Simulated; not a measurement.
One crystal and one scan (energy against volume) at two levels, PBE (plane waves to 420 eV, PAW, scalar-relativistic) and PBEsol (plane waves to 420 eV, PAW, scalar-relativistic), each from its own relaxed cell and on its own mesh. The cell shown is that of PBE.

MgO (rock salt)

```xyz
2
Lattice="0.0000 2.1269 2.1269 2.1269 0.0000 2.1269 2.1269 2.1269 0.0000" Properties=species:S:1:pos:R:3 pbc="T T T"
Mg     2.1269     2.1269     2.1269
O      0.0000     0.0000     0.0000
```

Equation-of-state scan: isotropic scaling of the cell above, V₀ being its volume. Symmetry pins the atoms to their sites.

Energies are smeared free energies. MgO was relaxed with its symmetry unable to fall. The PBE relaxation began in Pnma and the PBEsol one in P3_121; both ended in rock salt (Fm-3m). Percentages come from the unrounded values.

Results of PBE:

```
Item                                                     Result
-------------------------------------------------------  ------
Lattice constant a (Å)                                    4.254
Bulk modulus B₀ (third-order Birch-Murnaghan fit) (GPa)   149.0
```

Task: Estimate the PBEsol values.

Result: 
| quantity | PBEsol | PBE − PBEsol |
|---|---|---|
| Lattice constant a (Å) | 4.214 | +0.040 (+0.9 %) |
| Bulk modulus B₀ (third-order Birch-Murnaghan fit) (GPa) | 157.4 | -8.4 (-5.3 %) |

PBE gives the higher value for: lattice constant a. PBE gives the lower value for: bulk modulus B₀. For the lattice constant a the reference is 4.189 Å (measured, corrected to the static lattice; as given in Daniel Mejia-Rodriguez, S. B. Trickey, Physical Review B (2018), arXiv:1807.09216): PBEsol lies nearer. For the bulk modulus B₀ the reference is 169.8 GPa (measured, corrected to the static lattice; as given in Daniel Mejia-Rodriguez, S. B. Trickey, Physical Review B (2018), arXiv:1807.09216): both lie below it, PBEsol nearer. Neither level is exact: the differences show how much the result hangs on the functional.

(Under strain, the slope of the energy per volume gives the stress and its curvature an elastic modulus.)
